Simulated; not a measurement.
Wurtzite ZnO, relaxed (plane waves) with several semilocal functionals. Each gives its own volume and its own elastic constant C11:

| level | V0 (Å³/atom) | elastic constant C11 (GPa) | ln V0 | ln C11 |
|---|---|---|---|---|
| LDA | 11.329 | 221.3 | 2.4274 | 5.3995 |
| PBEsol | 11.776 | 202.5 | 2.4661 | 5.3107 |
| r²SCAN | 11.809 | 209.8 | 2.4689 | 5.3462 |
| PBE | 12.322 | 188.5 | 2.5114 | 5.2391 |
| revPBE | 12.637 | 179.1 | 2.5366 | 5.1879 |
| RPBE | 12.759 | 175.9 | 2.5462 | 5.1699 |

Question: Fit a straight line to ln C11 against ln V0. What does it predict for BLYP, whose volume is 12.729 Å³/atom?

Answer: With x = ln V0 and y = ln C11: means 2.49277 and 5.27555; Σ(Δx Δy) = -0.02089, Σ(Δx²) = 0.01068, so the slope is -1.96. At x = 2.5439 the line gives y = 5.27555 + (-1.96) × (2.5439 − 2.49277) = 5.1753, or 176.8 GPa. The run with BLYP gives 184.3 GPa, +4.2 % from the line. The rows used scatter about it by up to 2.4 %, while the largest value lies 26 % above the smallest.

Measured: 207 GPa (measured, temperature not stated, no zero-point or thermal correction; as tabulated in Oses et al. (2018), arXiv:1811.08464).

The program's density-functional and Hartree–Fock values are scalar-relativistic unless marked +SOC, with PAW data made under PBE.

The program is an electronic-structure code.
